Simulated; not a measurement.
# AlNH (quartet): one geometry, many settings at distance Al1–H3 = 2.272 Å

Aim: run AlNH (quartet) at one geometry under a spread of methods and options, and see what each costs and gives.

The runs use an electronic-structure code, Gaussian basis; the settings change from run to run.

13 further runs of the same task are left out: 10 that didn't finish, 3 set aside as unsound or not needed.

### Step 1. The system

The geometry derives from a PBE0/def2-TZVP stationary point (not a proven minimum). One bond is set to the value named and the two fragments are kept rigid.

3 atoms, charge 0, spin multiplicity 4.

Atoms are counted from 1 here; the program's logs count them from 0.

Bond lengths: Al1–N2 1.919 Å.

### Step 2. CASSCF(11,7)/6-31G

in.yaml reads:

```yaml
crystal:
  periodic: [false, false, false]
  atoms:
    - {symbol: Al, position_ang: [0.000000, -0.118539, 0.609786]}
    - {symbol: N, position_ang: [0.000000, 0.093649, -1.297382]}
    - {symbol: H, position_ang: [0.000000, 1.871777, 1.705517]}
basis:
  gaussian: {orbitals: 6-31G}
magnetization: {spin_polarized: false, initial_magnetization: 3}
correlation: {active_space: {window: {electrons: 11, orbitals: 7}, states: [{multiplicity: 4, weights: [1, 0.5]}], root: 1}}
scf: {lower_state_search: light}
output: {forces: true}
```

Command:

```bash
$ dft run in.yaml --threads 1 --pin off --events-out ev --progress --plain --max-ram 2393MiB
```

Output:

```text
Functional definition: HF
  name "HF"
  cite "Fock, Z. Phys. 61, 126 (1930) doi:10.1007/BF01340294"
  parent pbe
  exchange = exact_x
  correlation = 0
513 factors; integrals over basis functions are off by at most 1.1e-7 eV
mean field evaluation 1: about -8072.9541 eV, gradient 1.2e1 eV
mean field evaluation 2: about -8072.9827 eV, gradient 1.2e1 eV
mean field evaluation 4: about -8074.5531 eV, gradient 3.0e0 eV
mean field evaluation 8: about -8074.7897 eV, gradient 1.2e0 eV
mean field evaluation 16: about -8074.9813 eV, gradient 1.4e-2 eV
mean field evaluation 32: about -8074.0532 eV, gradient 9.6e-2 eV
mean field evaluation 64: about -8073.7422 eV, gradient 1.0e0 eV
mean field evaluation 96: about -8070.0139 eV, gradient 1.7e1 eV
mean field evaluation 128: about -8074.0525 eV, gradient 2.6e-2 eV
mean field evaluation 160: about -8074.7446 eV, gradient 1.6e0 eV
mean field -8074.98134847 eV, -296.7500911372 hartree, gradient 3.5e-6 eV, S^2 3.750000; 12 other end points of the search recorded, 0 dependent functions left out
reference -8074.98134847 eV, -296.7500911372 hartree; 12, 9 occupied and 12, 15 virtual orbitals, 513 factors
state -8074.93768174 eV, -296.7484864147 hartree
state -8073.68357697 eV, -296.7023989145 hartree
the calculation of the forces begins
Total energy: -8073.68357697 eV, -296.7023989145 hartree
Atom 0 at     0.000000    -0.118539     0.609786 Å, force    -0.000000     2.014859     0.125651 eV/Å
Atom 1 at     0.000000     0.093649    -1.297382 Å, force     0.000000    -0.048417     1.019199 eV/Å
Atom 2 at     0.000000     1.871777     1.705517 Å, force     0.000000    -1.966442    -1.144850 eV/Å
Dipole moment:    -0.000000    -0.356770     0.361742 e Å
```

Wall time 1.1 s (1 thread of Intel Xeon 6975P-C, shared host).

From the report: 35 determinants; active occupations (of the averaged states) 2.00, 2.00, 2.00, 1.67, 1.33, 1.00, 1.00.

### Step 3. MRCISD+Q(relaxed)(9,6)/6-31G

in.yaml reads:

```yaml
crystal:
  periodic: [false, false, false]
  atoms:
    - {symbol: Al, position_ang: [0.000000, -0.118539, 0.609786]}
    - {symbol: N, position_ang: [0.000000, 0.093649, -1.297382]}
    - {symbol: H, position_ang: [0.000000, 1.871777, 1.705517]}
basis:
  gaussian: {orbitals: 6-31G}
magnetization: {spin_polarized: false, initial_magnetization: 3}
correlation: {method: fic_mrcisd_q_relaxed, electrons: outside_noble_gas, active_space: {window: {electrons: 9, orbitals: 6}, states: [{multiplicity: 4, weights: [1, 1]}]}}
```

The command is unchanged.

Output:

```text
Functional definition: HF
  name "HF"
  cite "Fock, Z. Phys. 61, 126 (1930) doi:10.1007/BF01340294"
  parent pbe
  exchange = exact_x
  correlation = 0
513 factors; integrals over basis functions are off by at most 1.1e-7 eV
mean field evaluation 1: about -8072.9541 eV, gradient 1.2e1 eV
mean field evaluation 2: about -8072.9827 eV, gradient 1.2e1 eV
mean field evaluation 4: about -8074.5531 eV, gradient 3.0e0 eV
mean field evaluation 8: about -8074.7897 eV, gradient 1.2e0 eV
mean field evaluation 16: about -8074.9813 eV, gradient 1.4e-2 eV
mean field evaluation 32: about -8074.0532 eV, gradient 9.6e-2 eV
mean field evaluation 64: about -8073.7422 eV, gradient 1.0e0 eV
mean field evaluation 96: about -8070.0139 eV, gradient 1.7e1 eV
mean field evaluation 128: about -8074.0525 eV, gradient 2.6e-2 eV
mean field evaluation 160: about -8074.7446 eV, gradient 1.6e0 eV
mean field -8074.98134847 eV, -296.7500911372 hartree, gradient 3.5e-6 eV, S^2 3.750000; 12 other end points of the search recorded, 0 dependent functions left out
reference -8074.98134847 eV, -296.7500911372 hartree; 12, 9 occupied and 12, 15 virtual orbitals, 513 factors
state -8074.69091317 eV, -296.7394178368 hartree
state -8074.00985746 eV, -296.7143895011 hartree
contracted CI cycle   1: correlation 0.00000000 eV, 0.0000000000 hartree, residual 1.23e1 eV
contracted CI cycle   2: correlation -2.84580236 eV, -0.1045813080 hartree, residual 2.61e0 eV
contracted CI cycle   3: correlation -3.06604674 eV, -0.1126751395 hartree, residual 1.56e0 eV
contracted CI cycle   4: correlation -3.12544170 eV, -0.1148578640 hartree, residual 7.77e-1 eV
contracted CI cycle   5: correlation -3.14426213 eV, -0.1155495020 hartree, residual 3.86e-1 eV
contracted CI cycle   6: correlation -3.15130640 eV, -0.1158083742 hartree, residual 2.53e-1 eV
contracted CI cycle   7: correlation -3.15309032 eV, -0.1158739322 hartree, residual 1.21e-1 eV
contracted CI cycle   8: correlation -3.15353435 eV, -0.1158902499 hartree, residual 6.32e-2 eV
contracted CI cycle   9: correlation -3.15364603 eV, -0.1158943541 hartree, residual 2.72e-2 eV
contracted CI cycle  10: correlation -3.15366505 eV, -0.1158950528 hartree, residual 1.16e-2 eV
contracted CI cycle  11: correlation -3.15366919 eV, -0.1158952050 hartree, residual 5.04e-3 eV
contracted CI cycle  12: correlation -3.15366986 eV, -0.1158952298 hartree, residual 2.99e-3 eV
contracted CI cycle  13: correlation -3.15367010 eV, -0.1158952386 hartree, residual 1.15e-3 eV
contracted CI cycle  14: correlation -3.15367014 eV, -0.1158952401 hartree, residual 4.92e-4 eV
state -8074.69091317 eV, -296.7394178368 hartree; corrected -8078.26082134 eV, -296.8706095424 hartree
contracted CI cycle   1: correlation 0.00000000 eV, 0.0000000000 hartree, residual 1.24e1 eV
contracted CI cycle   2: correlation -2.84366035 eV, -0.1045025902 hartree, residual 3.21e0 eV
contracted CI cycle   3: correlation -3.12700940 eV, -0.1149154757 hartree, residual 1.76e0 eV
contracted CI cycle   4: correlation -3.22247993 eV, -0.1184239530 hartree, residual 8.39e-1 eV
contracted CI cycle   5: correlation -3.24779011 eV, -0.1193540852 hartree, residual 5.00e-1 eV
contracted CI cycle   6: correlation -3.26358637 eV, -0.1199345869 hartree, residual 4.92e-1 eV
contracted CI cycle   7: correlation -3.27277474 eV, -0.1202722534 hartree, residual 2.60e-1 eV
contracted CI cycle   8: correlation -3.27567331 eV, -0.1203787737 hartree, residual 1.54e-1 eV
contracted CI cycle   9: correlation -3.27636839 eV, -0.1204043175 hartree, residual 6.80e-2 eV
contracted CI cycle  10: correlation -3.27652191 eV, -0.1204099591 hartree, residual 3.27e-2 eV
contracted CI cycle  11: correlation -3.27655380 eV, -0.1204111311 hartree, residual 1.55e-2 eV
contracted CI cycle  12: correlation -3.27656106 eV, -0.1204113979 hartree, residual 7.71e-3 eV
contracted CI cycle  13: correlation -3.27656265 eV, -0.1204114564 hartree, residual 3.28e-3 eV
contracted CI cycle  14: correlation -3.27656292 eV, -0.1204114663 hartree, residual 1.35e-3 eV
contracted CI cycle  15: correlation -3.27656297 eV, -0.1204114683 hartree, residual 6.21e-4 eV
contracted CI cycle  16: correlation -3.27656298 eV, -0.1204114686 hartree, residual 2.96e-4 eV
state -8074.00985746 eV, -296.7143895011 hartree; corrected -8077.74653128 eV, -296.8517097314 hartree
state -8074.89446059 eV, -296.7468980665 hartree
state -8073.74390844 eV, -296.7046160551 hartree
contracted CI cycle   1: correlation 0.00000000 eV, 0.0000000000 hartree, residual 1.25e1 eV
contracted CI cycle   2: correlation -2.86694746 eV, -0.1053583758 hartree, residual 2.55e0 eV
contracted CI cycle   3: correlation -3.04642011 eV, -0.1119538741 hartree, residual 1.49e0 eV
contracted CI cycle   4: correlation -3.10053275 eV, -0.1139424768 hartree, residual 5.60e-1 eV
contracted CI cycle   5: correlation -3.10820663 eV, -0.1142244870 hartree, residual 2.42e-1 eV
contracted CI cycle   6: correlation -3.11009278 eV, -0.1142938015 hartree, residual 1.27e-1 eV
contracted CI cycle   7: correlation -3.11078980 eV, -0.1143194164 hartree, residual 7.96e-2 eV
contracted CI cycle   8: correlation -3.11104249 eV, -0.1143287028 hartree, residual 4.07e-2 eV
contracted CI cycle   9: correlation -3.11109546 eV, -0.1143306495 hartree, residual 1.56e-2 eV
contracted CI cycle  10: correlation -3.11110212 eV, -0.1143308941 hartree, residual 6.49e-3 eV
contracted CI cycle  11: correlation -3.11110326 eV, -0.1143309361 hartree, residual 3.23e-3 eV
contracted CI cycle  12: correlation -3.11110357 eV, -0.1143309475 hartree, residual 1.66e-3 eV
contracted CI cycle  13: correlation -3.11110365 eV, -0.1143309505 hartree, residual 7.87e-4 eV
state -8074.89446059 eV, -296.7468980665 hartree; corrected -8078.32209674 eV, -296.8728613718 hartree
contracted CI cycle   1: correlation -0.00000000 eV, -0.0000000000 hartree, residual 1.25e1 eV
contracted CI cycle   2: correlation -3.00190655 eV, -0.1103180310 hartree, residual 3.02e0 eV
contracted CI cycle   3: correlation -3.25609897 eV, -0.1196594302 hartree, residual 1.88e0 eV
contracted CI cycle   4: correlation -3.35674275 eV, -0.1233580207 hartree, residual 8.13e-1 eV
contracted CI cycle   5: correlation -3.37582816 eV, -0.1240593965 hartree, residual 3.32e-1 eV
contracted CI cycle   6: correlation -3.37887911 eV, -0.1241715170 hartree, residual 1.93e-1 eV
contracted CI cycle   7: correlation -3.37994871 eV, -0.1242108242 hartree, residual 8.39e-2 eV
contracted CI cycle   8: correlation -3.38016970 eV, -0.1242189453 hartree, residual 3.41e-2 eV
contracted CI cycle   9: correlation -3.38020305 eV, -0.1242201710 hartree, residual 1.27e-2 eV
contracted CI cycle  10: correlation -3.38020837 eV, -0.1242203666 hartree, residual 6.71e-3 eV
contracted CI cycle  11: correlation -3.38020971 eV, -0.1242204158 hartree, residual 3.60e-3 eV
contracted CI cycle  12: correlation -3.38021007 eV, -0.1242204287 hartree, residual 1.79e-3 eV
contracted CI cycle  13: correlation -3.38021015 eV, -0.1242204319 hartree, residual 6.84e-4 eV
contracted CI cycle  14: correlation -3.38021016 eV, -0.1242204324 hartree, residual 2.37e-4 eV
state -8073.74390844 eV, -296.7046160551 hartree; corrected -8077.63501047 eV, -296.8476114169 hartree
state -8074.69091317 eV, -296.7394178368 hartree; corrected -8078.26082134 eV, -296.8706095424 hartree
state -8074.00985746 eV, -296.7143895011 hartree; corrected -8077.74653128 eV, -296.8517097314 hartree
the orbitals are reached from a further start. From the first start the search ends at -8074.31917280 eV, -296.7257566304 hartree
Total energy: -8078.00367631 eV, -296.8611596369 hartree
```

Wall time 1.5 s (1 thread of Intel Xeon 6975P-C, shared host).

From the report: 10 determinants; active occupations (of the averaged states) 2.00, 2.00, 1.50, 1.50, 1.00, 1.00.

### Step 4. CASCI(3,4)/STO-3G

in.yaml reads:

```yaml
crystal:
  periodic: [false, false, false]
  atoms:
    - {symbol: Al, position_ang: [0.000000, -0.118539, 0.609786]}
    - {symbol: N, position_ang: [0.000000, 0.093649, -1.297382]}
    - {symbol: H, position_ang: [0.000000, 1.871777, 1.705517]}
basis:
  gaussian: {orbitals: STO-3G}
magnetization: {spin_polarized: false, initial_magnetization: 3}
correlation: {active_space: {window: {electrons: 3, orbitals: 4}, fixed_orbitals: true, states: [{multiplicity: 4, weights: [1, 1, 1]}], root: 2}}
output: {forces: true}
```

The command is unchanged.

Output:

```text
Functional definition: HF
  name "HF"
  cite "Fock, Z. Phys. 61, 126 (1930) doi:10.1007/BF01340294"
  parent pbe
  exchange = exact_x
  correlation = 0
242 factors; integrals over basis functions are off by at most 2.6e-8 eV
mean field evaluation 1: about -7974.6905 eV, gradient 1.2e1 eV
mean field evaluation 2: about -7974.7102 eV, gradient 1.2e1 eV
mean field evaluation 4: about -7976.3364 eV, gradient 1.5e0 eV
mean field evaluation 8: about -7976.3481 eV, gradient 7.9e-1 eV
mean field evaluation 16: about -7976.7113 eV, gradient 1.2e-6 eV
mean field evaluation 32: about -7976.7113 eV, gradient 1.3e-4 eV
mean field evaluation 64: about -7976.7039 eV, gradient 6.8e-1 eV
mean field -7976.71131145 eV, -293.1387338868 hartree, gradient 1.7e-6 eV, S^2 3.750000; 8 other end points of the search recorded, 0 dependent functions left out
reference -7976.71131145 eV, -293.1387338868 hartree; 12, 9 occupied and 3, 6 virtual orbitals, 242 factors
state -7976.71131145 eV, -293.1387338868 hartree
state -7965.26896187 eV, -292.7182352955 hartree
state -7964.91480623 eV, -292.7052203159 hartree
the calculation of the forces begins
Total energy: -7964.91480623 eV, -292.7052203159 hartree
Atom 0 at     0.000000    -0.118539     0.609786 Å, force     0.000000     0.272766     3.321894 eV/Å
Atom 1 at     0.000000     0.093649    -1.297382 Å, force    -0.000000     0.403156    -2.869368 eV/Å
Atom 2 at     0.000000     1.871777     1.705517 Å, force    -0.000000    -0.675922    -0.452526 eV/Å
Dipole moment:     0.000000    -0.138953    -0.481719 e Å
```

Run time: 0.18 s. Hardware: 1 thread of Intel Xeon 6975P-C, shared host.

From the report: 2 determinants; active occupations (of the averaged states) 1.00, 0.67, 0.67, 0.67.

### Step 5. BCCD on UHF/6-31G*

in.yaml reads:

```yaml
crystal:
  periodic: [false, false, false]
  atoms:
    - {symbol: Al, position_ang: [0.000000, -0.118539, 0.609786]}
    - {symbol: N, position_ang: [0.000000, 0.093649, -1.297382]}
    - {symbol: H, position_ang: [0.000000, 1.871777, 1.705517]}
basis:
  gaussian: {orbitals: "6-31G*"}
magnetization: {spin_polarized: true, initial_magnetization: 3}
correlation: {method: bccd, electrons: outside_noble_gas, diis_vectors: 12}
scf: {lower_state_search: full}
```

Same command.

Output:

```text
Functional definition: HF
  name "HF"
  cite "Fock, Z. Phys. 61, 126 (1930) doi:10.1007/BF01340294"
  parent pbe
  exchange = exact_x
  correlation = 0
332 factors; integrals over basis functions are off by at most 1.1e-3 eV
mean field evaluation 1: about -8074.7275 eV, gradient 9.0e0 eV
mean field evaluation 2: about -8074.7448 eV, gradient 9.0e0 eV
mean field evaluation 4: about -8075.9301 eV, gradient 2.3e0 eV
mean field evaluation 8: about -8076.1221 eV, gradient 5.4e-1 eV
mean field evaluation 16: about -8076.1572 eV, gradient 7.4e-6 eV
mean field evaluation 32: about -8075.4083 eV, gradient 5.3e0 eV
mean field evaluation 64: about -8051.2249 eV, gradient 6.8e1 eV
mean field evaluation 96: about -8076.1403 eV, gradient 5.4e-1 eV
mean field evaluation 128: about -8072.3610 eV, gradient 1.6e1 eV
mean field evaluation 160: about -8076.1572 eV, gradient 8.2e-6 eV
mean field evaluation 192: about -8073.2657 eV, gradient 2.2e0 eV
mean field evaluation 224: about -8073.3698 eV, gradient 7.5e-1 eV
mean field evaluation 256: about -8073.3669 eV, gradient 3.8e-1 eV
mean field evaluation 288: about -8074.9569 eV, gradient 7.6e-1 eV
mean field evaluation 320: about -8072.6945 eV, gradient 1.6e1 eV
mean field -8076.15719038 eV, -296.7933025306 hartree, gradient 7.4e-6 eV, S^2 3.905756; 13 other end points of the search recorded, 0 dependent functions left out
determinant -8076.15719038 eV, -296.7933025306 hartree, with singles and doubles -8080.72625610 eV, -296.9612125986 hartree
determinant -8075.12901542 eV, -296.7555177978 hartree, with singles and doubles -8079.89741781 eV, -296.9307533534 hartree
determinant -8074.98205636 eV, -296.7501171518 hartree, with singles and doubles -8079.81193199 eV, -296.9276118073 hartree
6 core orbitals not correlated: weight in the atoms' cores, before any rotation towards them, 1.000 or more for the frozen orbitals, at most 0.000 for the correlated occupied ones
reference -8076.15719038 eV, -296.7933025306 hartree; 6, 3 occupied and 24, 27 virtual orbitals, 332 factors
second order -3.62386205 eV of doubles, -0.00000000 eV of singles
cycle   1  -4.56671939 eV  change    2.3e-3 eV  update   1.3e-2
cycle   2  -4.56169815 eV  change    5.0e-3 eV  update   6.9e-3
cycle   3  -4.55637225 eV  change    5.3e-3 eV  update   5.0e-3
cycle   4  -4.55637903 eV  change   -6.8e-6 eV  update   3.2e-3
cycle   5  -4.55862176 eV  change   -2.2e-3 eV  update   1.9e-3
cycle   6  -4.55894627 eV  change   -3.2e-4 eV  update   1.1e-3
cycle   7  -4.55894316 eV  change    3.1e-6 eV  update   7.4e-4
cycle   8  -4.55867810 eV  change    2.7e-4 eV  update   5.5e-4
cycle   9  -4.55827751 eV  change    4.0e-4 eV  update   4.1e-4
cycle  10  -4.55820835 eV  change    6.9e-5 eV  update   2.9e-4
cycle  11  -4.55828221 eV  change   -7.4e-5 eV  update   1.7e-4
cycle  12  -4.55837800 eV  change   -9.6e-5 eV  update   8.7e-5
cycle  13  -4.55840565 eV  change   -2.8e-5 eV  update   3.4e-5
cycle  14  -4.55841442 eV  change   -8.8e-6 eV  update   1.5e-5
cycle  15  -4.55841662 eV  change   -2.2e-6 eV  update   6.9e-6
Total energy: -8080.71560700 eV, -296.9608212517 hartree
```

Wall time 1.7 s (1 thread of Intel Xeon 6975P-C, shared host).

From the report: ⟨S²⟩ of the determinant 3.906 (pure quartet: 3.75); correlation -4.5584 eV; largest double amplitude 0.07.

### Step 6. MRCISD+Q(relaxed)(3,5)/6-31G

in.yaml reads:

```yaml
crystal:
  periodic: [false, false, false]
  atoms:
    - {symbol: Al, position_ang: [0.000000, -0.118539, 0.609786]}
    - {symbol: N, position_ang: [0.000000, 0.093649, -1.297382]}
    - {symbol: H, position_ang: [0.000000, 1.871777, 1.705517]}
basis:
  gaussian: {orbitals: 6-31G}
magnetization: {spin_polarized: false, initial_magnetization: 3}
correlation: {method: fic_mrcisd_q_relaxed, electrons: outside_noble_gas, active_space: {window: {electrons: 3, orbitals: 5}, states: [{multiplicity: 4, weights: [1, 1]}], root: 0}}
```

The command is unchanged.

Output:

```text
Functional definition: HF
  name "HF"
  cite "Fock, Z. Phys. 61, 126 (1930) doi:10.1007/BF01340294"
  parent pbe
  exchange = exact_x
  correlation = 0
513 factors; integrals over basis functions are off by at most 1.1e-7 eV
mean field evaluation 1: about -8072.9541 eV, gradient 1.2e1 eV
mean field evaluation 2: about -8072.9827 eV, gradient 1.2e1 eV
mean field evaluation 4: about -8074.5531 eV, gradient 3.0e0 eV
mean field evaluation 8: about -8074.7897 eV, gradient 1.2e0 eV
mean field evaluation 16: about -8074.9813 eV, gradient 1.4e-2 eV
mean field evaluation 32: about -8074.0532 eV, gradient 9.6e-2 eV
mean field evaluation 64: about -8073.7422 eV, gradient 1.0e0 eV
mean field evaluation 96: about -8070.0139 eV, gradient 1.7e1 eV
mean field evaluation 128: about -8074.0525 eV, gradient 2.6e-2 eV
mean field evaluation 160: about -8074.7446 eV, gradient 1.6e0 eV
mean field -8074.98134847 eV, -296.7500911372 hartree, gradient 3.5e-6 eV, S^2 3.750000; 12 other end points of the search recorded, 0 dependent functions left out
reference -8074.98134847 eV, -296.7500911372 hartree; 12, 9 occupied and 12, 15 virtual orbitals, 513 factors
state -8074.97857182 eV, -296.7499890974 hartree
state -8072.06819073 eV, -296.6430345651 hartree
contracted CI cycle   1: correlation 0.00000000 eV, 0.0000000000 hartree, residual 1.23e1 eV
contracted CI cycle   2: correlation -2.68435896 eV, -0.0986483721 hartree, residual 3.10e0 eV
contracted CI cycle   3: correlation -2.96747917 eV, -0.1090528480 hartree, residual 1.53e0 eV
contracted CI cycle   4: correlation -3.02760335 eV, -0.1112623711 hartree, residual 7.60e-1 eV
contracted CI cycle   5: correlation -3.04241111 eV, -0.1118065461 hartree, residual 2.91e-1 eV
contracted CI cycle   6: correlation -3.04501217 eV, -0.1119021331 hartree, residual 1.33e-1 eV
contracted CI cycle   7: correlation -3.04559719 eV, -0.1119236325 hartree, residual 6.42e-2 eV
contracted CI cycle   8: correlation -3.04576675 eV, -0.1119298636 hartree, residual 4.16e-2 eV
contracted CI cycle   9: correlation -3.04583099 eV, -0.1119322243 hartree, residual 2.52e-2 eV
contracted CI cycle  10: correlation -3.04585358 eV, -0.1119330545 hartree, residual 1.43e-2 eV
contracted CI cycle  11: correlation -3.04586034 eV, -0.1119333030 hartree, residual 8.00e-3 eV
contracted CI cycle  12: correlation -3.04586227 eV, -0.1119333740 hartree, residual 3.79e-3 eV
contracted CI cycle  13: correlation -3.04586269 eV, -0.1119333892 hartree, residual 1.80e-3 eV
contracted CI cycle  14: correlation -3.04586278 eV, -0.1119333925 hartree, residual 7.98e-4 eV
state -8074.97857182 eV, -296.7499890974 hartree; corrected -8078.34655350 eV, -296.8737601412 hartree
contracted CI cycle   1: correlation 0.00000000 eV, 0.0000000000 hartree, residual 1.23e1 eV
contracted CI cycle   2: correlation -2.96404305 eV, -0.1089265729 hartree, residual 3.53e0 eV
contracted CI cycle   3: correlation -3.40695615 eV, -0.1252033290 hartree, residual 1.91e0 eV
contracted CI cycle   4: correlation -3.51809055 eV, -0.1292874430 hartree, residual 9.13e-1 eV
contracted CI cycle   5: correlation -3.54501914 eV, -0.1302770505 hartree, residual 4.52e-1 eV
contracted CI cycle   6: correlation -3.55422450 eV, -0.1306153411 hartree, residual 3.28e-1 eV
contracted CI cycle   7: correlation -3.56018742 eV, -0.1308344746 hartree, residual 2.61e-1 eV
contracted CI cycle   8: correlation -3.56420289 eV, -0.1309820404 hartree, residual 2.20e-1 eV
contracted CI cycle   9: correlation -3.56706461 eV, -0.1310872065 hartree, residual 1.84e-1 eV
contracted CI cycle  10: correlation -3.56866677 eV, -0.1311460850 hartree, residual 1.18e-1 eV
contracted CI cycle  11: correlation -3.56915651 eV, -0.1311640824 hartree, residual 6.35e-2 eV
contracted CI cycle  12: correlation -3.56928793 eV, -0.1311689119 hartree, residual 3.14e-2 eV
contracted CI cycle  13: correlation -3.56932602 eV, -0.1311703117 hartree, residual 1.74e-2 eV
contracted CI cycle  14: correlation -3.56933667 eV, -0.1311707033 hartree, residual 8.93e-3 eV
contracted CI cycle  15: correlation -3.56933949 eV, -0.1311708068 hartree, residual 4.68e-3 eV
contracted CI cycle  16: correlation -3.56934036 eV, -0.1311708390 hartree, residual 2.63e-3 eV
contracted CI cycle  17: correlation -3.56934061 eV, -0.1311708480 hartree, residual 1.39e-3 eV
contracted CI cycle  18: correlation -3.56934067 eV, -0.1311708504 hartree, residual 7.04e-4 eV
contracted CI cycle  19: correlation -3.56934069 eV, -0.1311708511 hartree, residual 3.32e-4 eV
state -8072.06819073 eV, -296.6430345651 hartree; corrected -8076.53809515 eV, -296.8073005225 hartree
Total energy: -8078.34655350 eV, -296.8737601412 hartree
```

Wall time 1.4 s (1 thread of Intel Xeon 6975P-C, shared host).

From the report: 6 determinants; active occupations (of the averaged states) 1.00, 1.00, 0.50, 0.50, 0.00.

[end of part 1 of 2]
